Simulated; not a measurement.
NbCl4 in space group C2/m (No. 12; Cl on 4i, Cl on 8j, Cl on 4i, Nb on 4g), the unnamed program at the PBE level (PAW), all energies at zero smearing, with the estimated change up to a 700 eV cutoff added, with one set of potentials and settings (totals compare only within such a set). Cell of 10 atoms (8 Cl, 2 Nb): -17753.601 eV.

```
element             reference phase  E (eV/atom)
-------  --------------------------  -----------
Cl        Cmce, 4 atoms in the cell   -1079.4982
Nb       Im-3m, 1 atoms in the cell   -4552.2836
```

Formation energy per atom, worked out: (-17753.601 − 8×(-1079.4982) − 2×(-4552.2836))/10 = -1.305 eV/atom (-126 kJ per mol of atoms), at 0 K, without zero-point energy or fitted corrections.

Measured, for comparison: ΔH_f (eV/atom) -1.44 [room temperature; 298 K; as given in Amanda Wang, Ryan Kingsbury, Matthew McDermott et al., Scientific Reports (2021), doi:10.1038/s41598-021-94550-5] against -1.30. The calculation is for a static lattice.

The workflow started from an entry of the Crystallography Open Database (COD). Whether it is the stable phase at ambient conditions was not checked. The cell was relaxed with PBE under the symmetry of its start; whether a distortion lowers the energy is not shown. The run is not spin-polarised. The volume lies over 15 % above that of the usual cell of this phase: another minimum, or an error of the functional. A crystal of weakly bound chains computed without a dispersion correction: the cell and the soft elastic constants depend strongly on that. The references are the lowest solids computed at this level, not always the standard phases (solids in place of the gases).

Potentials: the later of the program's two PAW sets.
